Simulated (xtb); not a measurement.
xtb input (GFN2-xTB):

```bash
xtb mol.xyz --gfn 2 --sp --chrg -1 --uhf 1
```
mol.xyz:
```
4

B     -0.12810609    -0.40560462    -0.23822049
Cl     1.71467412    -0.21731930    -0.45425558
Cl    -0.60316472    -0.66066942     1.54705895
Cl    -1.07383114     0.99728420    -1.02273852
```

Output:

```
-----------------------------------------------------------
     |                   =====================                   |
     |                           x T B                           |
     |                   =====================                   |
     |                         S. Grimme                         |
     |          Mulliken Center for Theoretical Chemistry        |
     |                    University of Bonn                     |
      -----------------------------------------------------------

   xtb is free software: you can redistribute it and/or modify it under
   the terms of the GNU Lesser General Public License as published by
   the Free Software Foundation, either version 3 of the License, or
   (at your option) any later version.

   xtb is distributed in the hope that it will be useful,
   but WITHOUT ANY WARRANTY; without even the implied warranty of
   MERCHANTABILITY or FITNESS FOR A PARTICULAR PURPOSE.  See the
   GNU Lesser General Public License for more details.

   Cite this work as:
   * C. Bannwarth, E. Caldeweyher, S. Ehlert, A. Hansen, P. Pracht,
     J. Seibert, S. Spicher, S. Grimme, WIREs Comput. Mol. Sci., 2020, 11,
     e01493. DOI: 10.1002/wcms.1493

   for GFN2-xTB:
   * C. Bannwarth, S. Ehlert and S. Grimme., J. Chem. Theory Comput., 2019,
     15, 1652-1671. DOI: 10.1021/acs.jctc.8b01176
   for GFN1-xTB:
   * S. Grimme, C. Bannwarth, P. Shushkov, J. Chem. Theory Comput., 2017,
     13, 1989-2009. DOI: 10.1021/acs.jctc.7b00118
   for GFN0-xTB:
   * P. Pracht, E. Caldeweyher, S. Ehlert, S. Grimme, ChemRxiv, 2019, preprint.
     DOI: 10.26434/chemrxiv.8326202.v1
   for GFN-FF:
   * S. Spicher and S. Grimme, Angew. Chem. Int. Ed., 2020, 59, 15665-15673.
     DOI: 10.1002/anie.202004239

   for ALPB and GBSA implicit solvation:
   * S. Ehlert, M. Stahn, S. Spicher, S. Grimme, J. Chem. Theory Comput.,
     2021, 17, 4250-4261. DOI: 10.1021/acs.jctc.1c00471

   for ddCOSMO and CPCM-X implicit solvation:
   * M. Stahn, S. Ehlert, S. Grimme, J. Phys. Chem. A,
     2023, XX, XXXX-XXXX. DOI: 10.1021/acs.jpca.3c04382

   for DFT-D4:
   * E. Caldeweyher, C. Bannwarth and S. Grimme, J. Chem. Phys., 2017,
     147, 034112. DOI: 10.1063/1.4993215
   * E. Caldeweyher, S. Ehlert, A. Hansen, H. Neugebauer, S. Spicher,
     C. Bannwarth and S. Grimme, J. Chem. Phys., 2019, 150, 154122.
     DOI: 10.1063/1.5090222
   * E. Caldeweyher, J.-M. Mewes, S. Ehlert and S. Grimme, Phys. Chem. Chem. Phys.
     2020, 22, 8499-8512. DOI: 10.1039/D0CP00502A

   for sTDA-xTB:
   * S. Grimme and C. Bannwarth, J. Chem. Phys., 2016, 145, 054103.
     DOI: 10.1063/1.4959605

   in the mass-spec context:
   * V. Asgeirsson, C. Bauer and S. Grimme, Chem. Sci., 2017, 8, 4879.
[...]
             Fermi-level           -0.0949960 Eh           -2.5850 eV

 SCC (total)                   0 d,  0 h,  0 min,  0.008 sec
 SCC setup                      ...        0 min,  0.000 sec (  1.793%)
 Dispersion                     ...        0 min,  0.000 sec (  1.095%)
 classical contributions        ...        0 min,  0.000 sec (  0.353%)
 integral evaluation            ...        0 min,  0.001 sec ( 16.030%)
 iterations                     ...        0 min,  0.004 sec ( 56.473%)
 molecular gradient             ...        0 min,  0.002 sec ( 22.207%)
 printout                       ...        0 min,  0.000 sec (  1.754%)

         :::::::::::::::::::::::::::::::::::::::::::::::::::::
         ::                     SUMMARY                     ::
         :::::::::::::::::::::::::::::::::::::::::::::::::::::
         :: total energy             -15.161197079804 Eh    ::
         :: gradient norm              0.012275103896 Eh/a0 ::
         :: HOMO-LUMO gap              5.324398632607 eV    ::
         ::.................................................::
         :: SCC energy               -15.167461484033 Eh    ::
         :: -> isotropic ES            0.142580958005 Eh    ::
         :: -> anisotropic ES         -0.010062101424 Eh    ::
         :: -> anisotropic XC         -0.006804529182 Eh    ::
         :: -> dispersion             -0.003514034872 Eh    ::
         :: repulsion energy           0.006264404229 Eh    ::
         :: add. restraining           0.000000000000 Eh    ::
         :: total charge              -1.000000000000 e     ::
         :::::::::::::::::::::::::::::::::::::::::::::::::::::

           -------------------------------------------------
          |                Property Printout                |
           -------------------------------------------------

    * Orbital Energies and Occupations

         #    Occupation            Energy/Eh            Energy/eV
      -------------------------------------------------------------
         1        2.0000           -0.8838497             -24.0508
         2        2.0000           -0.8825359             -24.0150
         3        2.0000           -0.8825359             -24.0150
         4        2.0000           -0.3377679              -9.1911
         5        2.0000           -0.2999886              -8.1631
         6        2.0000           -0.2999886              -8.1631
         7        2.0000           -0.2808266              -7.6417
         8        2.0000           -0.2607745              -7.0960
         9        2.0000           -0.2607745              -7.0960
        10        2.0000           -0.2519085              -6.8548
Note: The following floating-point exceptions are signalling: IEEE_UNDERFLOW_FLAG IEEE_DENORMAL
normal termination of xtb
        11        2.0000           -0.2519085              -6.8548
        12        2.0000           -0.2510963              -6.8327
        13        1.0000           -0.1081852              -2.9439 (HOMO)
        14                          0.0874829               2.3805 (LUMO)
        15                          0.1176948               3.2026
        16                          0.1176948               3.2026
        17                          0.2051358               5.5820
        18                          0.2051358               5.5820
        19                          0.2053057               5.5867
        20                          0.2053920               5.5890
        21                          0.2053920               5.5890
        22                          0.2056249               5.5953
        23                          0.2068690               5.6292
        24                          0.2068690               5.6292
       ...                                ...                  ...
        31                          0.3599698               9.7953
      -------------------------------------------------------------
                  HL-Gap            0.1956680 Eh            5.3244 eV
             Fermi-level           -0.0949960 Eh           -2.5850 eV

     #   Z          covCN         q      C6AA      α(0)
     1   5 B        2.439     0.368    19.241     7.902
     2  17 Cl       0.880    -0.456   114.126    16.343
     3  17 Cl       0.880    -0.456   114.126    16.343
     4  17 Cl       0.880    -0.456   114.126    16.343

 Mol. C6AA /au·bohr⁶  :       1325.265094
 Mol. C8AA /au·bohr⁸  :      54993.889430
 Mol. α(0) /au        :         56.931928

Wiberg/Mayer (AO) data.
largest (>0.10) Wiberg bond orders for each atom

 ---------------------------------------------------------------------------
     #   Z sym  total        # sym  WBO       # sym  WBO       # sym  WBO
 ---------------------------------------------------------------------------
     1   5 B    2.486 --     2 Cl   0.829     3 Cl   0.829     4 Cl   0.829
     2  17 Cl   0.875 --     1 B    0.829
     3  17 Cl   0.875 --     1 B    0.829
     4  17 Cl   0.875 --     1 B    0.829
 ---------------------------------------------------------------------------

Topologies differ in total number of bonds
Writing topology from bond orders to xtbtopo.mol

molecular dipole:
                 x           y           z       tot (Debye)
 q only:       -0.121      -0.384      -0.226
   full:        0.002       0.007       0.004       0.022
molecular quadrupole (traceless):
                xx          xy          yy          xz          yz          zz
 q only:       -3.209       2.654       4.357       1.559       4.936      -1.148
  q+dip:       -3.907       3.232       5.306       1.898       6.011      -1.398
   full:       -3.703       3.063       5.028       1.799       5.696      -1.325

           -------------------------------------------------
          | TOTAL ENERGY              -15.161197079804 Eh   |
          | GRADIENT NORM               0.012275103896 Eh/α |
          | HOMO-LUMO GAP               5.324398632607 eV   |
           -------------------------------------------------

------------------------------------------------------------------------
------------------------------------------------------------------------
 total:
 SCF:
```
